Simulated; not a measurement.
Work function of Nb(110) slab by several functionals

All runs by the program (plane waves, PAW, no spin-orbit coupling): 7 layers on the in-plane lattice of PBE, ions relaxed at each level.

```tsv
level	work function (eV)	rough cost against PBE (one kind of shared host)
LDA	(withheld)	within a factor of 2
PBE	(withheld)	1
PBEsol	4.55	within a factor of 2
```

Q: Fill in the missing entries.

A: 
- LDA, work function (eV): 4.68
- PBE, work function (eV): 4.49

Q: Which level lies nearest to measurement, and on which side does PBE miss?

A: Measured (this face): 4.63 eV (measured; Richard Tran, Xiang-Guo Li, Joseph H. Montoya et al., Surface Science (2019), arXiv:1902.07811). Misses: LDA +0.05, PBE -0.14, PBEsol -0.08 eV. Nearest is LDA, though measured values of one face scatter by 0.1 eV or more.

The program is a code for electronic structure.
